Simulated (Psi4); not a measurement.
# C3H8 (propane) at PBE0/def2-SVP

What is the energy change on altering one bond length of C3H8 (propane) at PBE0/def2-SVP? 

Program for the calculation: Psi4 1.11.

**Experimental background.**

NIST CCCBDB quotes, for the gas: dipole moment 0.08 D.

The results are compared with them further down.

**1. The structure to begin with**

C3H8 has 11 atoms, charge 0, and is taken as a singlet. As SMILES, `CCC`. Geometry: relaxed at PBE0-D4/def2-TZVP.

Bond lengths: C1–C2 1.519 Å, C2–C3 1.519 Å, C1–H4 1.094 Å, C1–H5 1.094 Å, C1–H6 1.093 Å, C2–H7 1.095 Å, C2–H8 1.095 Å, C3–H9 1.093 Å, C3–H10 1.094 Å, C3–H11 1.094 Å. Some angles: C1–C2–C3 112.7°, C1–C2–H7 109.5°, C1–C2–H8 109.5°, C3–C2–H7 109.5°, C3–C2–H8 109.5°, C2–C1–H4 111.1°, C2–C1–H5 111.1°, C2–C1–H6 111.7°, C2–C3–H9 111.7°, C2–C3–H10 111.0°.

**2. The energy at PBE0/def2-SVP**

run.py reads:

```python
import psi4

psi4.set_memory(1600000000)
psi4.set_num_threads(1)
psi4.set_output_file('run.log', False)

geom = psi4.geometry("""
0 1
C     -1.57319700     1.36872863    -1.24438465
C     -0.23432604     0.34978831     1.08205718
C      1.74667386    -1.62781008     0.44314078
H     -2.53298890    -0.14626480    -2.27201772
H     -0.23111351     2.24688436    -2.54848465
H     -2.98897981     2.78772398    -0.74984333
H      0.65573497     1.91259181     2.10647771
H     -1.62705419    -0.46241598     2.37992108
H      2.68908028    -2.33910300     2.13690230
H      3.19873941    -0.84810908    -0.80445641
H      0.89761991    -3.24220311    -0.52950126
units au
symmetry c1
no_reorient
no_com
""")

psi4.set_options(dict(puream=True, e_convergence=1e-09, d_convergence=1e-08, scf_type='pk', dft_radial_points=99, dft_spherical_points=590))

result = psi4.energy("pbe0/def2-SVP", molecule=geom)
print('E =', round(result, 9))
```

The run is started by

```console
$ python run.py
```

run.log:

```text
[...]
  Running in c1 symmetry.
[...]
  Nuclear repulsion =   82.789000606146473
[...]
  Multiplicity = 1
[...]
  Nalpha       = 13
  Nbeta        = 13
[...]
    Number of basis functions: 82
[...]
   @RKS iter   1:  -118.57383938779509   -2.01454e-01   9.35477e-03 DIIS/ADIIS
[...]
   @RKS iter   9:  -118.90131415227830   -2.92601e-11   6.32522e-09 DIIS
[...]
    Orbital Energies [Eh]
    ---------------------
    Doubly Occupied:
       1A    -10.224140     2A    -10.217323     3A    -10.217302
       4A     -0.797035     5A     -0.692065     6A     -0.593243
       7A     -0.469140     8A     -0.449235     9A     -0.409835
      10A     -0.389056    11A     -0.348525    12A     -0.345774
      13A     -0.333692
[...]
  @RKS Final Energy:  -118.90131415227830
   => Energetics <=
    Nuclear Repulsion Energy =             82.7890006061464732
    One-Electron Energy =                -322.0466585544379541
    Two-Electron Energy =                 134.8638494254492173
    DFT Exchange-Correlation Energy =     -14.5075056294360536
    Empirical Dispersion Energy =           0.0000000000000000
    VV10 Nonlocal Energy =                  0.0000000000000000
    Total Energy =                       -118.9013141522783030
[...]
 Multipole Moments:
 ------------------------------------------------------------------------------------
     Multipole            Electronic (a.u.)      Nuclear  (a.u.)        Total (a.u.)
 ------------------------------------------------------------------------------------
 L = 1.  Multiply by 2.5417464519 to convert [e a0] to [Debye]
 Dipole X            :          0.2997644           -0.3040569           -0.0042925
 Dipole Y            :         -0.4469606            0.4533453            0.0063847
 Dipole Z            :         -1.3842054            1.4038776            0.0196722
 Magnitude           :                                                    0.0211231
[...]
```

The script printed:

```text
E = -118.901314152
```

Wall time 24 s (1 thread of Intel Xeon at 2.70GHz, shared host); peak memory 0.99 GiB.

**3. The distorted shape: energy and forces at PBE0/def2-SVP**

job.in reads:

```
memory 1600 mb

molecule mol {
  0 1
  C
  C 1 r2
  C 2 r3 1 a3
  H 1 r4 2 a4 3 d4
  H 1 r5 4 a5 2 d5
  H 1 r6 4 a6 5 d6
  H 2 r7 1 a7 4 d7
  H 2 r8 7 a8 3 d8
  H 3 r9 2 a9 8 d9
  H 3 r10 9 a10 2 d10
  H 3 r11 9 a11 10 d11

  r2 = 1.519314
  r3 = 1.519344
  a3 = 112.6986
  r4 = 1.093802
  a4 = 111.05526
  d4 = 59.74967
  r5 = 1.093878
  a5 = 107.40934
  d5 = 121.6069
  r6 = 1.9666
  a6 = 107.72339
  d6 = 115.78993
  r7 = 1.095282
  a7 = 109.48846
  d7 = -178.14341
  r8 = 1.095259
  a8 = 105.98003
  d8 = 117.98955
  r9 = 1.092581
  a9 = 111.69513
  d9 = -57.87864
  r10 = 1.093865
  a10 = 107.72405
  d10 = 122.20698
  r11 = 1.093899
  a11 = 107.7232
  d11 = 115.58275
  symmetry c1
}

set {
  basis                def2-SVP
  puream               true
  e_convergence        1e-09
  d_convergence        1e-08
  scf_type             pk
  dft_radial_points    99
  dft_spherical_points 590
}

e_tot, wfn = gradient("pbe0", return_wfn=True)
oeprop(wfn, "DIPOLE", "QUADRUPOLE", "LOWDIN_CHARGES")
```

The run is started by

```console
$ psi4 -i job.in -o job.out -n 1
```

job.out:

```text
[...]
  Running in c1 symmetry.
[...]
  Nuclear repulsion =   80.637678701177663
[...]
  Multiplicity = 1
[...]
  Nalpha       = 13
  Nbeta        = 13
[...]
    Number of basis functions: 82
[...]
   @RKS iter   1:  -118.32150727820449   -1.76729e-01   1.02180e-02 ADIIS/DIIS
[...]
   @RKS iter  11:  -118.77518035897599   -8.95284e-13   6.21206e-09 DIIS
[...]
  @RKS Final Energy:  -118.77518035897599
   => Energetics <=
    Nuclear Repulsion Energy =             80.6376787011776628
    One-Electron Energy =                -317.4345056463594119
    Two-Electron Energy =                 132.3939833302368640
    DFT Exchange-Correlation Energy =     -14.3723367440310970
    Empirical Dispersion Energy =           0.0000000000000000
    VV10 Nonlocal Energy =                  0.0000000000000000
    Total Energy =                       -118.7751803589759874
[...]
  -Total Gradient:
     Atom            X                  Y                   Z
    ------   -----------------  -----------------  -----------------
       1       -0.000070226831    -0.039608249554     0.002889649909
       2       -0.000008775347    -0.013308004642     0.008931437405
       3        0.000015180756     0.000180039304     0.006756609333
       4        0.007005649145    -0.009425521770     0.007634674264
       5       -0.006972592261    -0.009443451538     0.007618384504
       6        0.000035954638     0.070763863852    -0.026981030023
       7       -0.003789017401    -0.002228075493    -0.001766081244
       8        0.003800467745    -0.002238234726    -0.001772708750
       9        0.000000688412    -0.001581955096    -0.005154760441
      10       -0.004358784835     0.003451759771     0.000924171205
      11        0.004341455284     0.003438010639     0.000919707466
[...]
 Multipole Moments:
 ------------------------------------------------------------------------------------
     Multipole            Electronic (a.u.)      Nuclear  (a.u.)        Total (a.u.)
 ------------------------------------------------------------------------------------
 L = 1.  Multiply by 2.5417464519 to convert [e a0] to [Debye]
 Dipole X            :         -0.0005948            0.0004249           -0.0001698
 Dipole Y            :         -0.6810956            0.2491918           -0.4319038
 Dipole Z            :          0.8077780           -0.4955904            0.3121876
 Magnitude           :                                                    0.5329184
 L = 2.  Multiply by 1.3450342976 to convert [e a0^2] to [Debye ang]
 Quadrupole XX       :        -32.6939837           16.5656148          -16.1283689
 Quadrupole XY       :         -0.0052923            0.0050147           -0.0002776
[...]
```

It took 34 s on 1 thread of Intel Xeon at 2.70GHz, shared host; peak memory 0.99 GiB.

**4. Results**

At PBE0/def2-SVP:

| quantity | value |
| --- | --- |
| first shape: total energy | -118.90131 Eh |
| first shape: dipole moment | 0.05 D |
| first shape: HOMO energy | -9.08 eV |
| first shape: LUMO energy | 1.95 eV |
| first shape: HOMO–LUMO gap | 11.03 eV |
| distorted shape: total energy | -118.77518 Eh |
| distorted shape: dipole moment | 1.35 D |
| distorted shape: HOMO energy | -7.59 eV |
| distorted shape: LUMO energy | -1.35 eV |
| distorted shape: HOMO–LUMO gap | 6.24 eV |
| distorted shape: largest force on an atom | 3.894 eV/Å |
| energy change with the C1–H6 bond stretched from 1.093 to 1.967 Å | 3.432 eV |

In words: With the C1–H6 bond stretched from 1.093 to 1.967 Å the energy rises by 3.43 eV (79 kcal/mol). The first shape isn't relaxed at this level, so the change isn't measured from a minimum. A restricted reference can't describe the breaking bond well at this length. The measured dipole moment is 0.08 D (NIST CCCBDB); the computed value is 0.03 D (33 %) too low.
